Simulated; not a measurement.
**How well does each level of theory give the high-frequency dielectric constant of zinc-blende CuCl?**

Reference value: 3.61 (measured, room temperature, copied from a table, unchecked, long-wavelength limit of the electronic terms of a dispersion formula fitted to measured refractive indices over 0.43-2.5 um; lattice terms left out; as tabulated in Feldman and Horowitz (1969), doi:10.1364/josa.59.001406).

| level (code) | value | cell (Å³/atom) |
|---|---|---|
| LDA | 5.62 ± 0.01 | 17.65 |
| PBE | [?] | 19.94 |
| PBEsol | 5.59 ± 0.02 | 18.51 |

Problem. Some entries are withheld; supply them.

Solution. 
- PBE, value: 5.27 ± 0.01

Differences against the reference: LDA +56 %, PBE +46 %, PBEsol +55 %.

All these levels miss by at least 46 %, so none is called best. No level tried lands within 20 %. Even the nearest is off by 46 %. Local and semilocal functionals put the filled Cu 3d states of CuCl too high and make its gap far too small, which makes the electronic screening too strong.

The reference isn't brought to a static lattice, while the calculations are for one, so the differences are not the levels' errors alone.  A ± on a computed value is a rough bar: the spread of its extrapolation, a floor set from checks against published values, or a statistical error. Each level is taken at its own relaxed cell. The program's density-functional and Hartree–Fock values are scalar-relativistic unless marked +SOC, with PAW data made under PBE.

Differences are worked out from the printed values.
